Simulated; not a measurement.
**C3H2O: geometry at several levels**

Wanted for C3H2O: geometry at several levels.

Computed with an electronic-structure code (the levels named in each step, unless a step's input says otherwise).

**Experimental background.**

Millimetre and submillimetre rotational spectroscopy of the gas gives, for the main isotopolog in its ground vibrational state, A₀ = 32040.6859 ± 0.0005 MHz and B₀ = 7825.00076 ± 0.00005 MHz [1]. These constants, like those below, refer to Watson's S reduction, and the uncertainties are one standard deviation [1].

Millimetre spectra of samples with natural isotopic composition give B₀ = 7816.5529 ± 0.0002 MHz with ¹³C at the carbonyl carbon, 7709.4761 ± 0.0001 MHz with ¹³C at one of the CH carbons, and 7344.8771 ± 0.0003 MHz with ¹⁸O [1]. For deuterium-enriched samples, A₀, B₀ and C₀ are 28049.092 ± 0.003, 7510.3156 ± 0.0001 and 5916.1823 ± 0.0001 MHz for the singly deuterated species, and 24535.524 ± 0.001, 7254.9417 ± 0.0001 and 5591.7853 ± 0.0001 MHz for the doubly deuterated one [1].

All these constants are averaged over zero-point vibration. For the main isotopolog, the equilibrium geometry given below implies static A and B values roughly half a per cent above the measured ones, a shift that far exceeds the experimental uncertainties.

A structure fit to the rotational constants of six isotopologs, with vibrational corrections calculated by all-electron MP2, gives semi-empirical equilibrium bond lengths of 120.05 ± 0.12 pm for C=O, 142.87 ± 0.10 pm for C–C, 134.468 ± 0.004 pm for C=C and 107.85 ± 0.02 pm for C–H [1]. The ring angle at the carbonyl carbon is 56.14 ± 0.04°, and the angle between the C–C and C–H bonds at a CH carbon is 153.73 ± 0.03° [1].

This geometry can be compared directly with an optimised structure, but it is not purely experimental, and the standard deviations of the fit may not cover errors in the calculated corrections. The C=O and C–C lengths are the least certain of the four, probably because the carbonyl carbon lies near the centre of mass: ¹³C substitution there lowers B₀ by only 8.448 MHz.

The dipole moment, quoted from earlier work, is 4.39 D and lies along the a axis, which coincides with the CO bond [1].

Sources

[1] "Rotational spectroscopy of isotopic cyclopropenone, $c$-H$_2$C$_3$O, and determination of its equilibrium structure" (2021, arXiv:2102.03570)

The values used for the comparison:

From NIST CCCBDB Release 22 (SRD 101), experimental dipoles, for the gas of C3H2O: dipole moment 4.39 D.

How close the calculation comes is told below.

## 1. The starting structure

Bond lengths: O1–C2 1.189 Å, C2–C3 1.431 Å, C2–C4 1.431 Å, C3–C4 1.349 Å, C3–H5 1.068 Å, C4–H6 1.067 Å. Angles: O1–C2–C3 151.9°, O1–C2–C4 151.9°, C3–C2–C4 56.2°, C2–C3–C4 61.9°, C2–C3–H5 153.3°, C4–C3–H5 144.8°, C2–C4–C3 61.9°, C2–C4–H6 153.3°, C3–C4–H6 144.8°.

Coordinates:

```xyz
6

O     1.4544   -0.1963    0.0510
C     0.2763   -0.0375    0.0095
C    -1.0636   -0.5369   -0.0508
C    -0.8843    0.7999   -0.0174
H    -1.7890   -1.3189   -0.0934
H    -1.3779    1.7464   -0.0175
```

## 2. A rough first relaxation, PBE-D4/def2-SVP

This run stands in another session on the same molecule. It ended at:

```xyz
6

O     1.4932   -0.2016    0.0523
C     0.2959   -0.0401    0.0103
C    -1.0614   -0.5415   -0.0507
C    -0.8809    0.8036   -0.0173
H    -1.8240   -1.3364   -0.0951
H    -1.4070    1.7725   -0.0181
```

## 3. Relaxation, HF/STO-3G

input.yaml reads:

```yaml
crystal:
  periodic: [false, false, false]
  atoms:
    - { symbol: O, position_ang: [1.49317637, -0.20160206, 0.05225045] }
    - { symbol: C, position_ang: [0.29594704, -0.04006143, 0.01033651] }
    - { symbol: C, position_ang: [-1.06136047, -0.54145809, -0.0506673] }
    - { symbol: C, position_ang: [-0.88090913, 0.80363277, -0.01731253] }
    - { symbol: H, position_ang: [-1.82400197, -1.33642669, -0.0951156] }
    - { symbol: H, position_ang: [-1.40700184, 1.77254549, -0.01805153] }
basis:
  gaussian: { orbitals: STO-3G }
hamiltonian:
  xc: hf
relax:
  f_tol: 0.002
  max_steps: 150
```

Launch:

```
$ dft run input.yaml --threads 2 --pin off --max-ram 5120MiB --backend cpu --events-out ev --progress --plain --runs-dir out
```

Log, cut to the lines that bear on the results:

```text
Warning: RAYON_NUM_THREADS=2 ignored (pool sized by the plan → 2); use --threads N
[...]
Functional definition: HF
[...]
328 factors; integrals over basis functions are off by at most 1.6e-5 eV
[...]
mean field -5090.04643952 eV, -187.0557564951 hartree, gradient 1.1e-5 eV, S^2 0.000000; 0 other end points of the search recorded, 0 dependent functions left out
[...]
reference -5090.04643952 eV, -187.0557564951 hartree; 14, 14 occupied and 8, 8 virtual orbitals, 328 factors
relax step   1: F+E_penalty+E_count = -5090.04643952 eV  Δ(F+E_penalty+E_count) = +0.000e0 eV  max|allowed force component| = 2.021e0 eV/Å  Δτ_max = 0.0000 Å  (35 SCF iters, accepted)
[...]
relax step   5: F+E_penalty+E_count = -5090.12091761 eV  Δ(F+E_penalty+E_count) = -1.147e-5 eV  max|allowed force component| = 2.827e-3 eV/Å  Δτ_max = 0.0011 Å  (30 SCF iters, accepted)
[...]
relax step   6: F+E_penalty+E_count = -5090.12091765 eV  Δ(F+E_penalty+E_count) = -4.234e-8 eV  max|allowed force component| = 6.320e-4 eV/Å  Δτ_max = 0.0000 Å  (29 SCF iters, accepted)
328 factors; integrals over basis functions are off by at most 1.6e-5 eV
[...]
mean field -5090.12091765 eV, -187.0584935158 hartree, gradient 9.4e-6 eV, S^2 0.000000; 1 other end points of the search recorded, 0 dependent functions left out
[...]
reference -5090.12091765 eV, -187.0584935158 hartree; 14, 14 occupied and 8, 8 virtual orbitals, 328 factors
Total energy: -5090.12091765 eV, -187.0584935158 hartree
Atom 0 at     1.485111    -0.200537     0.051972 Å, force    -0.000248     0.000004    -0.000017 eV/Å
Atom 1 at     0.283773    -0.038355     0.009917 Å, force     0.000230     0.000056     0.000028 eV/Å
Atom 2 at    -1.071345    -0.522649    -0.050688 Å, force     0.000239     0.000521     0.000010 eV/Å
Atom 3 at    -0.895523     0.788106    -0.018195 Å, force     0.000081    -0.000632    -0.000018 eV/Å
Atom 4 at    -1.798949    -1.319723    -0.093829 Å, force    -0.000187    -0.000163    -0.000007 eV/Å
Atom 5 at    -1.387217     1.749788    -0.017738 Å, force    -0.000116     0.000214     0.000003 eV/Å
Dipole moment:    -0.639620     0.086350    -0.022391 e Å
```

It took 2 s on 2 threads of Intel Xeon Platinum 8375C at 2.90GHz (Ice Lake), shared host; peak memory 0.11 GiB.

Step by step:

```
step  E - E(step 1) (eV)  largest force component (eV/Å)
   1              0.0000                          2.0209
   2             -0.0725                          0.2298
   3             -0.0739                          0.0439
   4             -0.0745                          0.0172
   5             -0.0745                          0.0028
   6             -0.0745                          0.0006
```

Step 1 is the start.

Before: Bond lengths: O1–C2 1.209 Å, C2–C3 1.448 Å, C2–C4 1.448 Å, C3–C4 1.358 Å, C3–H5 1.103 Å, C4–H6 1.103 Å. Angles: O1–C2–C3 152.1°, O1–C2–C4 152.0°, C3–C2–C4 55.9°, C2–C3–C4 62.1°, C2–C3–H5 154.1°, C4–C3–H5 143.8°, C2–C4–C3 62.0°, C2–C4–H6 154.1°, C3–C4–H6 143.8°.

After: Bond lengths: O1–C2 1.213 Å, C2–C3 1.440 Å, C2–C4 1.440 Å, C3–C4 1.323 Å, C3–H5 1.080 Å, C4–H6 1.080 Å. Angles: O1–C2–C3 152.7°, O1–C2–C4 152.7°, C3–C2–C4 54.7°, C2–C3–C4 62.7°, C2–C3–H5 152.1°, C4–C3–H5 145.3°, C2–C4–C3 62.7°, C2–C4–H6 152.1°, C3–C4–H6 145.3°.

## 4. Relaxation, HF/6-31G*

input.yaml: that of step 3 with these lines changed.

```diff
@@ -10,3 +10,3 @@
 basis:
-  gaussian: { orbitals: STO-3G }
+  gaussian: { orbitals: "6-31G*" }
 hamiltonian:
```

Launch:

```
$ dft run input.yaml --threads 2 --pin off --max-ram 5120MiB --backend cpu --events-out ev --progress --plain --runs-dir out
```

Log, cut to the lines that bear on the results:

```text
Warning: RAYON_NUM_THREADS=2 ignored (pool sized by the plan → 2); use --threads N
[...]
[... 1 set-up line as earlier in the session ...]
[...]
692 factors; integrals over basis functions are off by at most 4.1e-4 eV
[...]
mean field -5157.34581330 eV, -189.5289628643 hartree, gradient 2.0e-5 eV, S^2 0.000000; 0 other end points of the search recorded, 0 dependent functions left out
[...]
reference -5157.34581330 eV, -189.5289628643 hartree; 14, 14 occupied and 50, 50 virtual orbitals, 692 factors
relax step   1: F+E_penalty+E_count = -5157.34581330 eV  Δ(F+E_penalty+E_count) = +0.000e0 eV  max|allowed force component| = 2.120e0 eV/Å  Δτ_max = 0.0000 Å  (30 SCF iters, accepted)
[...]
relax step   5: F+E_penalty+E_count = -5157.48223531 eV  Δ(F+E_penalty+E_count) = -1.295e-4 eV  max|allowed force component| = 3.491e-2 eV/Å  Δτ_max = 0.0035 Å  (27 SCF iters, accepted)
[...]
692 factors; integrals over basis functions are off by at most 3.4e-4 eV
mean field -5157.48225235 eV, -189.5339769067 hartree, gradient 2.1e-5 eV, S^2 0.000000; 1 other end points of the search recorded, 0 dependent functions left out
[...]
reference -5157.48225235 eV, -189.5339769067 hartree; 14, 14 occupied and 50, 50 virtual orbitals, 692 factors
Total energy: -5157.48225235 eV, -189.5339769067 hartree
Atom 0 at     1.442894    -0.194840     0.050495 Å, force    -0.000469     0.000072    -0.000018 eV/Å
Atom 1 at     0.263995    -0.035681     0.009225 Å, force     0.000446    -0.000049     0.000019 eV/Å
Atom 2 at    -1.058261    -0.526706    -0.050276 Å, force    -0.000094    -0.000024    -0.000004 eV/Å
Atom 3 at    -0.881836     0.788549    -0.017671 Å, force    -0.000080     0.000006    -0.000002 eV/Å
Atom 4 at    -1.780617    -1.316741    -0.093079 Å, force     0.000089    -0.000042     0.000002 eV/Å
Atom 5 at    -1.370325     1.742050    -0.017254 Å, force     0.000109     0.000038     0.000004 eV/Å
Dipole moment:    -0.967782     0.130655    -0.033878 e Å
```

Run time: 5.1 s. Hardware: 2 threads of Intel Xeon Platinum 8375C at 2.90GHz (Ice Lake), shared host; peak memory 0.12 GiB.

Step by step:

```csv
step,energy from step 1 (eV),largest force component (eV/Å)
1,0.0000,2.1199
2,-0.1279,0.7547
3,-0.1359,0.1862
4,-0.1363,0.0290
5,-0.1364,0.0349
6,-0.1364,0.0005
```

Step 1 is the start.

Before: Bond lengths: O1–C2 1.209 Å, C2–C3 1.448 Å, C2–C4 1.448 Å, C3–C4 1.358 Å, C3–H5 1.103 Å, C4–H6 1.103 Å. Angles: O1–C2–C3 152.1°, O1–C2–C4 152.0°, C3–C2–C4 55.9°, C2–C3–C4 62.1°, C2–C3–H5 154.1°, C4–C3–H5 143.8°, C2–C4–C3 62.0°, C2–C4–H6 154.1°, C3–C4–H6 143.8°.

After: Bond lengths: O1–C2 1.190 Å, C2–C3 1.412 Å, C2–C4 1.412 Å, C3–C4 1.327 Å, C3–H5 1.071 Å, C4–H6 1.071 Å. Angles: O1–C2–C3 152.0°, O1–C2–C4 152.0°, C3–C2–C4 56.1°, C2–C3–C4 62.0°, C2–C3–H5 152.8°, C4–C3–H5 145.2°, C2–C4–C3 62.0°, C2–C4–H6 152.8°, C3–C4–H6 145.2°.

## 5. Relaxation, LDA/def2-SVP

input.yaml: that of step 4 with these lines changed.

```diff
@@ -10,5 +10,5 @@
 basis:
-  gaussian: { orbitals: "6-31G*" }
+  gaussian: { orbitals: def2-SVP }
 hamiltonian:
-  xc: hf
+  xc: lda
 relax:
```

Launch:

```
$ dft run input.yaml --threads 2 --pin off --max-ram 5120MiB --backend cpu --events-out ev --progress --plain --runs-dir out
```

Log, cut to the lines that bear on the results:

```text
Warning: RAYON_NUM_THREADS=2 ignored (pool sized by the plan → 2); use --threads N
[...]
Functional definition: SPW92
[...]
733 factors; their error is unknown
[...]
mean field -5140.43696645 eV, -188.9075742037 hartree, gradient 4.0e-5 eV, S^2 0.000000; 0 other end points of the search recorded, 0 dependent functions left out
[...]
reference -5140.43698567 eV, -188.9075749101 hartree; 14, 14 occupied and 52, 52 virtual orbitals, 733 factors
relax step   1: F+E_penalty+E_count = -5140.43696645 eV  Δ(F+E_penalty+E_count) = +0.000e0 eV  max|allowed force component| = 8.284e-1 eV/Å  Δτ_max = 0.0000 Å  (26 SCF iters, accepted)
[...]
relax step   6: F+E_penalty+E_count = -5140.44606941 eV  Δ(F+E_penalty+E_count) = -1.134e-6 eV  max|allowed force component| = 1.007e-2 eV/Å  Δτ_max = 0.0006 Å  (31 SCF iters, accepted)
[...]
relax step   7: F+E_penalty+E_count = -5140.44607080 eV  Δ(F+E_penalty+E_count) = -1.397e-6 eV  max|allowed force component| = 2.990e-5 eV/Å  Δτ_max = 0.0001 Å  (30 SCF iters, accepted)
733 factors; their error is unknown
[...]
mean field -5140.44607080 eV, -188.9079087826 hartree, gradient 2.0e-5 eV, S^2 0.000000; 1 other end points of the search recorded, 0 dependent functions left out
[...]
reference -5140.44608995 eV, -188.9079094861 hartree; 14, 14 occupied and 52, 52 virtual orbitals, 733 factors
Total energy: -5140.44608995 eV, -188.9079094861 hartree
Atom 0 at     1.482057    -0.200125     0.051864 Å, force     0.000007    -0.000009    -0.000001 eV/Å
Atom 1 at     0.293777    -0.039703     0.010269 Å, force    -0.000004     0.000022     0.000011 eV/Å
Atom 2 at    -1.053635    -0.538828    -0.050337 Å, force    -0.000015    -0.000030    -0.000014 eV/Å
Atom 3 at    -0.874181     0.799011    -0.017173 Å, force    -0.000013     0.000007    -0.000011 eV/Å
Atom 4 at    -1.823667    -1.329410    -0.094954 Å, force     0.000014     0.000021     0.000009 eV/Å
Atom 5 at    -1.408502     1.765685    -0.018228 Å, force     0.000010    -0.000010     0.000007 eV/Å
Dipole moment:    -0.770019     0.103955    -0.026956 e Å
```

Wall time 4.5 s (2 threads of Intel Xeon Platinum 8375C at 2.90GHz (Ice Lake), shared host); peak memory 0.13 GiB.

The steps of the relaxation:

```csv
step,energy from step 1 (eV),largest force component (eV/Å)
1,0.0000,0.8284
2,-0.0084,0.1781
3,-0.0091,0.0420
4,-0.0091,0.0151
5,-0.0091,0.0090
6,-0.0091,0.0101
7,-0.0091,0.0000
```

Step 1 is the start.

Before: Bond lengths: O1–C2 1.209 Å, C2–C3 1.448 Å, C2–C4 1.448 Å, C3–C4 1.358 Å, C3–H5 1.103 Å, C4–H6 1.103 Å. Angles: O1–C2–C3 152.1°, O1–C2–C4 152.0°, C3–C2–C4 55.9°, C2–C3–C4 62.1°, C2–C3–H5 154.1°, C4–C3–H5 143.8°, C2–C4–C3 62.0°, C2–C4–H6 154.1°, C3–C4–H6 143.8°.

After: Bond lengths: O1–C2 1.200 Å, C2–C3 1.438 Å, C2–C4 1.438 Å, C3–C4 1.350 Å, C3–H5 1.105 Å, C4–H6 1.105 Å. Angles: O1–C2–C3 152.0°, O1–C2–C4 152.0°, C3–C2–C4 56.0°, C2–C3–C4 62.0°, C2–C3–H5 154.6°, C4–C3–H5 143.4°, C2–C4–C3 62.0°, C2–C4–H6 154.6°, C3–C4–H6 143.4°.

## 6. Relaxation, PBE-D4/def2-SVP

input.yaml: that of step 5 with these lines changed.

```diff
@@ -12,3 +12,4 @@
 hamiltonian:
-  xc: lda
+  xc: pbe
+  dispersion: d4
 relax:
```

Launch:

```
$ dft run input.yaml --threads 2 --pin off --max-ram 5120MiB --backend cpu --events-out ev --progress --plain --runs-dir out
```

Log, cut to the lines that bear on the results:

```text
Warning: RAYON_NUM_THREADS=2 ignored (pool sized by the plan → 2); use --threads N
[...]
Functional definition: PBE
[...]
733 factors; their error is unknown
[...]
mean field -5177.97941448 eV, -190.2872337217 hartree, gradient 4.5e-5 eV, S^2 0.000000; 0 other end points of the search recorded, 0 dependent functions left out
[...]
reference -5177.97943494 eV, -190.2872344737 hartree; 14, 14 occupied and 52, 52 virtual orbitals, 733 factors
relax step   1: F+E_penalty+E_count = -5178.06772728 eV  Δ(F+E_penalty+E_count) = +0.000e0 eV  max|allowed force component| = 2.583e-2 eV/Å  Δτ_max = 0.0000 Å  (26 SCF iters, accepted)
[...]
relax step   4: F+E_penalty+E_count = -5178.06786852 eV  Δ(F+E_penalty+E_count) = -2.803e-6 eV  max|allowed force component| = 7.267e-3 eV/Å  Δτ_max = 0.0004 Å  (31 SCF iters, accepted)
[...]
relax step   5: F+E_penalty+E_count = -5178.06786886 eV  Δ(F+E_penalty+E_count) = -3.455e-7 eV  max|allowed force component| = 1.242e-4 eV/Å  Δτ_max = 0.0001 Å  (31 SCF iters, accepted)
733 factors; their error is unknown
[...]
mean field -5177.97955468 eV, -190.2872388739 hartree, gradient 2.2e-5 eV, S^2 0.000000; 1 other end points of the search recorded, 0 dependent functions left out
[...]
reference -5177.97957515 eV, -190.2872396263 hartree; 14, 14 occupied and 52, 52 virtual orbitals, 733 factors
Total energy: -5178.06788933 eV, -190.2904851126 hartree
Atom 0 at     1.494591    -0.201819     0.052304 Å, force    -0.000077     0.000009    -0.000002 eV/Å
Atom 1 at     0.297797    -0.040246     0.010409 Å, force    -0.000114     0.000043    -0.000005 eV/Å
Atom 2 at    -1.059538    -0.541753    -0.050621 Å, force     0.000113    -0.000009     0.000005 eV/Å
Atom 3 at    -0.879104     0.803400    -0.017275 Å, force     0.000124    -0.000055     0.000004 eV/Å
Atom 4 at    -1.826896    -1.331759    -0.095119 Å, force    -0.000033    -0.000028    -0.000002 eV/Å
Atom 5 at    -1.411000     1.768808    -0.018258 Å, force    -0.000014     0.000040    -0.000000 eV/Å
Dipole moment:    -0.757153     0.102218    -0.026505 e Å
```

It took 4.8 s on 2 threads of Intel Xeon Platinum 8375C at 2.90GHz (Ice Lake), shared host; peak memory 0.13 GiB.

The steps of the relaxation:

```csv
step,E - E(step 1) (eV),largest force component (eV/Å)
1,0.0000,0.0258
2,-0.0001,0.0171
3,-0.0001,0.0176
4,-0.0001,0.0073
5,-0.0001,0.0001
```

Step 1 is the start.

Before: Bond lengths: O1–C2 1.209 Å, C2–C3 1.448 Å, C2–C4 1.448 Å, C3–C4 1.358 Å, C3–H5 1.103 Å, C4–H6 1.103 Å. Angles: O1–C2–C3 152.1°, O1–C2–C4 152.0°, C3–C2–C4 55.9°, C2–C3–C4 62.1°, C2–C3–H5 154.1°, C4–C3–H5 143.8°, C2–C4–C3 62.0°, C2–C4–H6 154.1°, C3–C4–H6 143.8°.

After: Bond lengths: O1–C2 1.208 Å, C2–C3 1.448 Å, C2–C4 1.448 Å, C3–C4 1.358 Å, C3–H5 1.102 Å, C4–H6 1.102 Å. Angles: O1–C2–C3 152.1°, O1–C2–C4 152.1°, C3–C2–C4 55.9°, C2–C3–C4 62.1°, C2–C3–H5 154.5°, C4–C3–H5 143.5°, C2–C4–C3 62.1°, C2–C4–H6 154.5°, C3–C4–H6 143.5°.

## 7. Relaxation, PBE0-D4/def2-TZVPP

This run stands in another session on the same molecule. It ended at:

```xyz
6

O     1.4629   -0.1975    0.0512
C     0.2780   -0.0376    0.0097
C    -1.0556   -0.5328   -0.0503
C    -0.8776    0.7937   -0.0174
H    -1.8013   -1.3157   -0.0938
H    -1.3906    1.7466   -0.0179
```

## 8. Relaxation, MP2/def2-TZVPP

input.yaml reads:

```yaml
crystal:
  periodic: [false, false, false]
  atoms:
    - { symbol: O, position_ang: [1.46294473, -0.19754865, 0.05119725] }
    - { symbol: C, position_ang: [0.2779803, -0.03756879, 0.00971495] }
    - { symbol: C, position_ang: [-1.0555604, -0.53281822, -0.05029603] }
    - { symbol: C, position_ang: [-0.87762212, 0.79372875, -0.01741214] }
    - { symbol: H, position_ang: [-1.80132724, -1.31573299, -0.09383824] }
    - { symbol: H, position_ang: [-1.39056527, 1.74656989, -0.01792579] }
basis:
  gaussian: { orbitals: def2-TZVPP }
correlation:
  method: mp2
relax:
  f_tol: 0.002
  max_steps: 40
```

Launch:

```
$ dft run input.yaml --threads 2 --pin off --max-ram 5120MiB --backend cpu --events-out ev --progress --plain --runs-dir out
```

Log, cut to the lines that bear on the results:

```text
Warning: RAYON_NUM_THREADS=2 ignored (pool sized by the plan → 2); use --threads N
[...]
[... 1 set-up line as earlier in the session ...]
[...]
1039 factors; integrals over basis functions are off by at most 4.2e-4 eV
[...]
mean field -5159.56525730 eV, -189.6105259268 hartree, gradient 1.6e-6 eV, S^2 0.000000; 0 other end points of the search recorded, 0 dependent functions left out
4 core orbitals not correlated: weight in the atoms' cores, before any rotation towards them, 1.000 or more for the frozen orbitals, at most 0.000 for the correlated occupied ones
reference -5159.56525730 eV, -189.6105259268 hartree; 10, 10 occupied and 138, 138 virtual orbitals, 1039 factors
second order -18.43435873 eV of doubles, -0.00000000 eV of singles
[...]
relax step   1: F+E_penalty+E_count = -5177.99961602 eV  Δ(F+E_penalty+E_count) = +0.000e0 eV  max|allowed force component| = 9.583e-1 eV/Å  Δτ_max = 0.0000 Å  (48 SCF iters, accepted)
[...]
reference -5159.52034521 eV, -189.6088754381 hartree; 10, 10 occupied and 138, 138 virtual orbitals, 1039 factors
second order -18.49043319 eV of doubles, -0.00000000 eV of singles
[...]
Total energy: -5178.01077840 eV, -190.2883863245 hartree
Atom 0 at     1.475591    -0.199252     0.051640 Å, force     0.000792    -0.000107     0.000028 eV/Å
Atom 1 at     0.283223    -0.038277     0.009898 Å, force     0.001528    -0.000204     0.000054 eV/Å
Atom 2 at    -1.059739    -0.538830    -0.050572 Å, force    -0.001475     0.001857    -0.000019 eV/Å
Atom 3 at    -0.880069     0.800631    -0.017368 Å, force    -0.001909    -0.001401    -0.000100 eV/Å
Atom 4 at    -1.807097    -1.315986    -0.094061 Å, force     0.000608     0.000493     0.000033 eV/Å
Atom 5 at    -1.396058     1.748344    -0.018098 Å, force     0.000457    -0.000638     0.000005 eV/Å
Dipole moment:    -0.845951     0.114207    -0.029613 e Å
Checks for a lower state left out: cluster_reference
```

Run time: 32 s. Hardware: 2 threads of Intel Xeon Platinum 8375C at 2.90GHz (Ice Lake), shared host; peak memory 0.47 GiB.

Relaxation path:

```csv
step,E - E(step 1) (eV),largest force component (eV/Å)
1,0.0000,0.9583
2,-0.0100,0.3295
3,-0.0111,0.0441
4,-0.0112,0.0079
5,-0.0112,0.0084
6,-0.0112,0.0019
```

Step 1 is the start.

Before: Bond lengths: O1–C2 1.196 Å, C2–C3 1.424 Å, C2–C4 1.424 Å, C3–C4 1.339 Å, C3–H5 1.082 Å, C4–H6 1.082 Å. Angles: O1–C2–C3 152.0°, O1–C2–C4 152.0°, C3–C2–C4 56.1°, C2–C3–C4 62.0°, C2–C3–H5 154.0°, C4–C3–H5 144.0°, C2–C4–C3 62.0°, C2–C4–H6 154.0°, C3–C4–H6 144.0°.

After: Bond lengths: O1–C2 1.204 Å, C2–C3 1.434 Å, C2–C4 1.434 Å, C3–C4 1.352 Å, C3–H5 1.079 Å, C4–H6 1.079 Å. Angles: O1–C2–C3 151.9°, O1–C2–C4 151.9°, C3–C2–C4 56.2°, C2–C3–C4 61.9°, C2–C3–H5 154.3°, C4–C3–H5 143.8°, C2–C4–C3 61.9°, C2–C4–H6 154.3°, C3–C4–H6 143.8°.

## 9. Geometries side by side

```csv
level,O1–C2 (Å),C2–C3 (Å),C2–C4 (Å),rotational constants (MHz),dipole (D),CPU time
HF/STO-3G,1.2130,1.4403,1.4403,"32953, 7677.7, 6226.9",3.10,3.4 s
HF/6-31G*,1.1903,1.4117,1.4117,"32870, 8031.6, 6454.5",4.69,9.1 s
LDA/def2-SVP,1.1998,1.4382,1.4382,"31873, 7780.1, 6253.6",3.73,7.7 s
PBE-D4/def2-SVP,1.2084,1.4483,1.4483,"31600, 7672.8, 6173.7",3.67,8.6 s
PBE0-D4/def2-TZVPP,1.1964,1.4238,1.4238,"32462, 7904.6, 6356.7",4.23,34 s
MP2/def2-TZVPP,1.2039,1.4345,1.4345,"32016, 7802.9, 6273.9",4.10,60 s
```

Constants are for the commonest isotopes at the equilibrium geometry; times are CPU times of the relaxations.

## 10. Summary of results

| quantity | value |
| --- | --- |
| O1–C2 at MP2/def2-TZVPP | 1.204 Å |
| C2–C3 at MP2/def2-TZVPP | 1.434 Å |
| C2–C4 at MP2/def2-TZVPP | 1.434 Å |

The O–C distance spreads over 0.023 Å, from HF/6-31G* (shortest) to HF/STO-3G. A measured dipole moment of C3H2O is 4.39 D (NIST CCCBDB Release 22 (SRD 101), experimental dipoles); the calculated 4.10 D misses it by -6.5 %. That is MP2/def2-TZVPP.
